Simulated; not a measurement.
In the unnamed program at the LDA level (PAW), Ni in the fcc (Cu type) structure (Fm-3m) relaxes to a = 3.424 Å. Ni has 12 nearest neighbours from 2.42 Å (cuboctahedral).

Electronic character: metallic (no gap). The magnetic state found is ferromagnetic. The net moment is 0.61 μB per atom.

The bulk modulus is 255 GPa. The relaxed-ion elastic constants in GPa are C11 = 347, C12 = 208, C44 = 160. The elastic constants imply a Debye temperature near 529 K.

Measured, for comparison: a (Å) 3.508 [static lattice; 0 K; as given in Daniel Mejia-Rodriguez, S. B. Trickey, Physical review. B. (2018), arXiv:1807.09216] against 3.424; B₀ (GPa) 192 [static lattice; 0 K; as given in Daniel Mejia-Rodriguez, S. B. Trickey, Physical review. B. (2018), arXiv:1807.09216] against 255; C11 (GPa) 261 [0 K or low temperature; 0 K; as given in Changle Li, Song Lu, Levente Vitos, Scripta Materialia (2021), arXiv:2102.01972] against 347. The calculation is for a static lattice.

The LDA relaxation kept the symmetry of its start. Magnetic state: ferromagnetic, chosen from 3 collinear starts compared on coarse meshes (ties went to the first, and starts can fall back to one state), not a proven ground state. Textbook magnetic order: ferromagnetic. As this level gives no gap, shear constants depend on the k-mesh and smearing (Fermi–Dirac, 0.1 eV here).

Potentials: the later of the program's two PAW sets.
